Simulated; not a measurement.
# BCl3: a few dozen steps of dynamics

Aim: follow BCl3 for 30 steps at constant energy (700 K) and see how far bonds stretch and how energy moves between motion and potential.

Program: an electronic-structure code, Gaussian basis. Level of theory: BLYP/def2-SVP with D3(BJ) dispersion. These are calculated values, not measurements.

**1. Structure used throughout**

The structure was relaxed beforehand with PBE-D4 in a triple-zeta def2 set.

4 atoms, charge 0, spin multiplicity 1.

Atoms are counted from 1 here; the program's logs count them from 0.

Bond lengths: B1–Cl2 1.748 Å, B1–Cl3 1.748 Å, B1–Cl4 1.748 Å. Angles: Cl2–B1–Cl3 120.0°, Cl2–B1–Cl4 120.0°, Cl3–B1–Cl4 120.0°.

**2. Dynamics**

The input, in.yaml:

```yaml
crystal:
  periodic: [false, false, false]
  atoms:
    - {symbol: B, position_ang: [-0.000001, -0.000004, 0.000001]}
    - {symbol: Cl, position_ang: [1.747487, -0.027938, 0.013407]}
    - {symbol: Cl, position_ang: [-0.849453, 1.527351, -0.017447]}
    - {symbol: Cl, position_ang: [-0.898033, -1.499410, 0.004038]}
basis:
  gaussian: {orbitals: def2-SVP}
hamiltonian: {xc: {name: BLYP}, dispersion: d3bj}
md: {timestep: 1 fs, n_steps: 30, ensemble: nve, temperature: 700, initial_velocities: maxwell_boltzmann, seed: 834}
scf: {omitted_lower_state_checks: [starts]}
```

Launch:

```
> dft run in.yaml --threads 2 --pin off --events-out ev --progress --plain --max-ram 4352MiB
```

Standard output, cut to the lines that bear on the results:

```text
Functional definition: BLYP
  name "BLYP"
  cite "Becke, Phys. Rev. A 38, 3098 (1988) doi:10.1103/PhysRevA.38.3098"
  cite "Lee, Yang & Parr, Phys. Rev. B 37, 785 (1988) doi:10.1103/PhysRevB.37.785"
[...]
739 factors; their error is unknown
[...]
mean field -38234.57392576 eV, -1405.0946754465 hartree, gradient 4.5e-5 eV, S^2 0.000000; 0 other end points of the search recorded, 0 dependent functions left out
[...]
reference -38234.57418587 eV, -1405.0946850056 hartree; 28, 28 occupied and 40, 40 virtual orbitals, 739 factors
md step     0: t =     0.00 fs  T =   700.0 K  F+E_penalty+E_count = -38234.86283550 eV  E_kin = 0.180964 eV  conserved = -38234.68187151 eV  (22 SCF iters)
[...]
md step     7: t =     7.00 fs  T =   367.7 K  F+E_penalty+E_count = -38234.77638183 eV  E_kin = 0.095064 eV  conserved = -38234.68131820 eV  (24 SCF iters)
[...]
md step    14: t =    14.00 fs  T =   292.7 K  F+E_penalty+E_count = -38234.75715791 eV  E_kin = 0.075678 eV  conserved = -38234.68147942 eV  (24 SCF iters)
[...]
md step    21: t =    21.00 fs  T =   265.0 K  F+E_penalty+E_count = -38234.75007468 eV  E_kin = 0.068506 eV  conserved = -38234.68156868 eV  (24 SCF iters)
[...]
md step    28: t =    28.00 fs  T =   185.3 K  F+E_penalty+E_count = -38234.72911754 eV  E_kin = 0.047894 eV  conserved = -38234.68122345 eV  (25 SCF iters)
[...]
md step    29: t =    29.00 fs  T =   232.1 K  F+E_penalty+E_count = -38234.74129380 eV  E_kin = 0.060011 eV  conserved = -38234.68128233 eV  (25 SCF iters)
[...]
md step    30: t =    30.00 fs  T =   292.0 K  F+E_penalty+E_count = -38234.75685329 eV  E_kin = 0.075485 eV  conserved = -38234.68136857 eV  (12 SCF iters)
Total energy: -38234.75711550 eV, -1405.1014075453 hartree
Atom 0 at    -0.017931     0.070874    -0.090694 Å, force     0.897193    -1.569883     0.730267 eV/Å
Atom 1 at     1.788884    -0.073078     0.024575 Å, force    -0.920515     0.473455    -0.275883 eV/Å
Atom 2 at    -0.899039     1.552541    -0.011885 Å, force    -0.065009     0.553540    -0.195972 eV/Å
Atom 3 at    -0.884377    -1.501073     0.014964 Å, force     0.088332     0.542887    -0.258412 eV/Å
Dipole moment:    -0.055674     0.094982    -0.021012 e Å
Checks for a lower state left out: starts
```

Run time: 27 s. Hardware: 2 threads of Intel Xeon Platinum 8259CL at 2.50GHz, shared host.

**3. Frames and traces**

One row in 2; energies are counted from the first frame:

| time (fs) | T (K) | potential (meV) | conserved (meV) | B1–Cl3 (Å) |
| --- | --- | --- | --- | --- |
| 0.0 | 700 | 0.0 | 0.00 | 1.748 |
| 2.0 | 658 | 10.9 | 0.11 | 1.773 |
| 4.0 | 551 | 38.7 | 0.30 | 1.796 |
| 6.0 | 425 | 71.7 | 0.49 | 1.814 |
| 8.0 | 321 | 98.6 | 0.60 | 1.826 |
| 10.0 | 267 | 112.6 | 0.60 | 1.830 |
| 12.0 | 264 | 113.3 | 0.52 | 1.826 |
| 14.0 | 293 | 105.7 | 0.39 | 1.816 |
| 16.0 | 324 | 97.6 | 0.27 | 1.800 |
| 18.0 | 329 | 96.2 | 0.22 | 1.781 |
| 20.0 | 295 | 105.0 | 0.25 | 1.760 |
| 22.0 | 231 | 121.7 | 0.38 | 1.741 |
| 24.0 | 167 | 138.4 | 0.54 | 1.727 |
| 26.0 | 143 | 144.7 | 0.66 | 1.718 |
| 28.0 | 185 | 133.7 | 0.65 | 1.718 |
| 30.0 | 292 | 106.0 | 0.50 | 1.726 |

Positions (Å) and forces (eV/Å) at 30.0 fs:

```xyz
4

B    -0.018    0.071   -0.091    0.897   -1.570    0.730
Cl    1.789   -0.073    0.025   -0.921    0.473   -0.276
Cl   -0.899    1.553   -0.012   -0.065    0.554   -0.196
Cl   -0.884   -1.501    0.015    0.088    0.543   -0.258
```

**4. Results**

```
                              quantity                          value
                                length             30 steps of 1.0 fs
     temperature, first and last frame                     700, 292 K
              temperature, second half  mean 245 K, from 143 to 331 K
                swing of the potential                        145 meV
largest change of the conserved energy                       0.67 meV
                       range of B1–Cl3               1.717 to 1.830 Å
```

**Reading.** From 700 K at the start the temperature swings between 143 and 700 K: with 4 atoms it has no steady value yet; starting near a minimum, about half of the kinetic energy flows into the potential. The conserved energy moves by 0.67 meV, 0.5 % of the potential's swing, so the step is short enough for this stretch. B1–Cl3 swings most, by 0.11 Å; no bond breaks. A run of 30 fs gives no averages.
